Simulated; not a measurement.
**Zinc-blende AlSb: properties by level of theory**

Reference values: elastic constant C11 87.7 GPa (measured, temperature not stated, no zero-point or thermal correction; as tabulated in Oses et al. (2018), arXiv:1811.08464); elastic constant C44 40.8 GPa (measured, temperature not stated, no zero-point or thermal correction; as tabulated in Oses et al. (2018), arXiv:1811.08464).

```csv
level (code),elastic constant C11 (GPa),elastic constant C44 (GPa),polycrystal shear modulus (GPa)
HSE06,87.2,41.4,32.8
LC-ωPBE,___,___,38.2
PBE0,88.3,41.8,33.1
```

Q: Some entries are withheld; supply them.

A: 
- LC-ωPBE, elastic constant C11 (GPa): 105
- LC-ωPBE, elastic constant C44 (GPa): 48.2

Differences from the reference values (errors of the level alone only where the reference is corrected to a static lattice):

| level | elastic constant C11 (%) | elastic constant C44 (%) |
|---|---|---|
| HSE06 | -0.6 | +1.5 |
| LC-ωPBE | +19.7 | +18.1 |
| PBE0 | +0.7 | +2.5 |

Nearest: elastic constant C11, not ranked (reference at room or unstated temperature); elastic constant C44, not ranked (reference at room or unstated temperature).

The program's density-functional and Hartree–Fock values are scalar-relativistic unless marked +SOC, with PAW data made under PBE.

Unless a cell is named, each level is at its own relaxed cell (HSE06 29.35, LC-ωPBE 28.18, PBE0 29.30 Å³/atom).

Differences are worked out from the printed values.

Computed values are for the static lattice.
